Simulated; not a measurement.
Problem. KCl (rock salt, space group No. 225) is relaxed with PBEsol in a plane-wave PAW code. What lattice parameters of the conventional cell result?

Solution. a = 6.243 Å.

Problem. Is it a metal or does it have a gap at this level?

Solution. A gap of 5.10 eV, direct.

Measured, for comparison: gap (eV) 8.50 [temperature not stated; as given in David Koller, Peter Blaha, Fabien Tran, Journal of Physics Condensed Matter (2013), arXiv:1304.4470] against 5.10; a (Å) 6.248 [0 K or low temperature; as given in Klaus Doll, Hermann Stoll, Physical review. B, Condensed matter (1997), arXiv:cond-mat/9707218] against 6.243. The calculation is for a static lattice.

Space group Fm-3m (rock salt). Symmetry was held in the PBEsol relaxation.

Potentials: the later of the program's two PAW sets.
